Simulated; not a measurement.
# Rhenium, hcp under r²SCAN: how the Methfessel-Paxton smearing moves the result

How small must the Methfessel-Paxton smearing width be for energy and pressure to settle? The geometry was relaxed under r²SCAN beforehand and stays fixed; 7 values are run, from 0.01 to 1.0 eV. Wanted are the values from which on the energy stays within 10 and 1 meV/atom, and the pressure within 0.5 GPa, of the narrowest run. Within the series other settings stay, but some runs also write fields, which adds to their time. Spin polarisation is left out.

Method: DFT r²SCAN, plane waves with PAW, scalar-relativistic.

## 1. The structure to begin with

Symmetry: P6_3/mmc, No. 194, hexagonal system. Conventional cell: a = 2.760 Å, b = 2.760 Å, c = 4.457 Å, α = 90.00°, β = 90.00°, γ = 120.00°. Around Re (site symmetry -6m2) lie 12 Re at 2.74 to 2.76 Å.

Structure file:

```xyz
2
Lattice="2.7598 0.0000 0.0000 -1.3799 2.3901 0.0000 0.0000 0.0000 4.4572" Properties=species:S:1:pos:R:3 pbc="T T T"
Re    0.0000    1.5934    1.1143
Re    1.3799    0.7967    3.3429
```

## 2. Width 0.01 eV

The run at 0.01 eV.

The input, input.yaml:

```yaml
crystal:
  lattice:
    - [2.7598270443, 0.0, 0.0]
    - [-1.3799135221, 2.3900803304, 0.0]
    - [0.0, 0.0, 4.4572270891]
  atoms:
    - { symbol: Re, position: [0.3333333333, 0.6666666667, 0.25] }
    - { symbol: Re, position: [0.6666666667, 0.3333333333, 0.75] }
hamiltonian:
  xc: r2scan
  pseudopotentials:
    kind: paw
    paw:
      Re: "pseudopotentials/Re.paw"
basis:
  ecutwfc: 500
  fft_grid_basis: typed
kpoints:
  mp_grid: { grid: [13, 13, 7], shift: [0, 0, 0] }
magnetization:
  spin_polarized: false
scf:
  occupations: { method: methfessel_paxton, width: 0.01 }
  lower_state_search: "off"
output:
  stress: true
  write_density: true
  write_potential: true
  elf: true
  volumetric_format: npy
```

The run is started by

```sh
dft run input.yaml --threads 2 --pin off --max-ram 5120MiB --backend cpu --events-out ev --progress --plain --runs-dir out
```

## 3. Width 0.03 eV

The run at 0.03 eV.

Changes to input.yaml since step 2:

```diff
@@ -22,3 +22,3 @@
 scf:
-  occupations: { method: methfessel_paxton, width: 0.01 }
+  occupations: { method: methfessel_paxton, width: 0.03 }
   lower_state_search: "off"
```

## 4. Width 0.1 eV

The run at 0.1 eV.

Changes to input.yaml since step 3:

```diff
@@ -22,3 +22,3 @@
 scf:
-  occupations: { method: methfessel_paxton, width: 0.03 }
+  occupations: { method: methfessel_paxton, width: 0.1 }
   lower_state_search: "off"
```

## 5. Width 0.2 eV

The run at 0.2 eV.

Changes to input.yaml since step 4:

```diff
@@ -22,3 +22,3 @@
 scf:
-  occupations: { method: methfessel_paxton, width: 0.1 }
+  occupations: { method: methfessel_paxton, width: 0.2 }
   lower_state_search: "off"
@@ -26,5 +26 @@
   stress: true
-  write_density: true
-  write_potential: true
-  elf: true
-  volumetric_format: npy
```

## 6. Width 0.3 eV

The run at 0.3 eV.

Changes to input.yaml since step 5:

```diff
@@ -22,3 +22,3 @@
 scf:
-  occupations: { method: methfessel_paxton, width: 0.2 }
+  occupations: { method: methfessel_paxton, width: 0.3 }
   lower_state_search: "off"
@@ -26 +26,5 @@
   stress: true
+  write_density: true
+  write_potential: true
+  elf: true
+  volumetric_format: npy
```

## 7. Width 0.6 eV

The run at 0.6 eV.

Changes to input.yaml since step 6:

```diff
@@ -22,3 +22,3 @@
 scf:
-  occupations: { method: methfessel_paxton, width: 0.3 }
+  occupations: { method: methfessel_paxton, width: 0.6 }
   lower_state_search: "off"
```

## 8. Width 1.0 eV

The run at 1.0 eV.

Changes to input.yaml since step 7:

```diff
@@ -22,3 +22,3 @@
 scf:
-  occupations: { method: methfessel_paxton, width: 0.6 }
+  occupations: { method: methfessel_paxton, width: 1.0 }
   lower_state_search: "off"
@@ -26,5 +26 @@
   stress: true
-  write_density: true
-  write_potential: true
-  elf: true
-  volumetric_format: npy
```

(Steps that only read results are left out.)

Before running it: what results should come out?

**Answer**, as computed:

| quantity | value |
| --- | --- |
| E(σ → 0) stays within 10 meV/atom of 0.01 eV | up to 1.0 eV |
| E(σ → 0) stays within 1 meV/atom | up to 0.3 eV |
| pressure stays within 0.5 GPa | up to 1.0 eV |
| pressure at 0.01 eV | -0.23 GPa |
| energy of a separate run on a finer mesh (21×21×12) | -0.2 meV/atom from 0.01 eV |

What this shows: At 1.0 eV the energy differs by +5.5 meV/atom and the pressure by 0.0 GPa. The free energy F moves by +8.2 meV/atom over the range, and the estimate for σ → 0 by +5.5. This scheme cancels the term in the square of the width, so F moves little up to 0.2 eV. The mesh (13×13×7) is fixed, so the narrowest widths carry a k-point error of their own. A run on a finer mesh agrees with the yardstick to 1 meV/atom.

**Sources of the measured values.**

Rhenium (hcp, $P6_3/mmc$): measured values

The ambient volume is $14.733$ Å$^3$ per atom, an X-ray value quoted from earlier work [1]. Thermal expansion and zero-point motion make it larger than the static volume, by roughly half a percent.

Photoemission with Mg K$\alpha$ radiation on elemental Re puts the $4f_{7/2}$ and $4f_{5/2}$ levels at binding energies of $39.8$ and $42.2$ eV, a spin-orbit splitting of $2.4$ eV [3]. The $4f_{7/2}$ energy is roughly half an electronvolt below the usual value for the metal. Core-hole relaxation affects both binding energies but largely cancels in the splitting, which is the better quantity to compare with ground-state eigenvalues.

Room-temperature diffraction in a diamond anvil cell to $414$ GPa, without a pressure medium and on a platinum pressure scale, gives $K_0 = 374 \pm 17$ GPa and $K_0' = 4.5 \pm 0.2$ [1]. These come from a Vinet fit with the ambient volume fixed at the value above, and are best compared as a pair.

In commercial powder at room temperature, the fitted centre of the $L_3$ white line is $10538.2 \pm 0.1$ eV, on an energy scale calibrated with elemental Re [2]. It marks the peak, not the absorption onset.

Magnetisation of unannealed powder shows type-I superconductivity at $2.5$ K [4]. This is doubtful as an intrinsic value: well-annealed rhenium usually gives about $1.7$ K, and the transition varies with preparation and shear strain [4].

Sources

[1] "Exploring toroidal anvil profiles for larger sample volumes above 4 Mbar" (2024, doi:10.1038/s41598-024-61861-2)
[2] "Spin-Orbit Coupling in Iridium-Based 5d Compounds Probed by X-ray Absorption Spectroscopy" (2012, arXiv:1205.6540)
[3] "Electronic structure of the Mo$_{1-x}$Re$_x$ alloys studied through resonant photoemission spectroscopy" (2018, arXiv:1801.05087)
[4] "Emergent superconductivity by Re doping in type -II Weyl semimetal NiTe2" (2020, arXiv:2009.08690)
